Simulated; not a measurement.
**Elastic constant C44 of rhombohedral A7 Bi: levels of theory against measurement**

Reference value: 13.5 GPa (measured, 4 K, zero-point motion not removed; as tabulated in Arnaud et al. (2016), arXiv:1602.08959).

Put these levels in order of the elastic constant C44 that they give for rhombohedral A7 Bi, smallest first: LDA, PBE+SOC, PBEsol, r²SCAN at the measured cell.

PBE+SOC (1.96 GPa), PBEsol (11.1 GPa), LDA (12.2 GPa), r²SCAN at the measured cell (13.0 GPa)

Unless a cell is named, each level is at its own relaxed cell (LDA 33.50, PBE+SOC 38.34, PBEsol 34.43 Å³/atom).

Differences against the reference: LDA -9.6 %, PBE+SOC -85 %, PBEsol -17.8 %, r²SCAN -3.7 %.

The measured value isn't corrected to a static lattice, so vibrations enter the comparison.  Density-functional levels without +SOC have no spin–orbit coupling. PBEsol, PBE+SOC: the cell comes from a level without a dispersion term, which matters for the spacing of layers, chains or molecules. LDA: LDA has no dispersion term either, though it tends to give short spacings of layers, chains or molecules. Values are at the level's own relaxed cell; r²SCAN at the measured cell. Cutoffs differ between the levels. The program's density-functional and Hartree–Fock values are scalar-relativistic unless marked +SOC, with PAW data made under PBE.

Differences are worked out from the printed values.
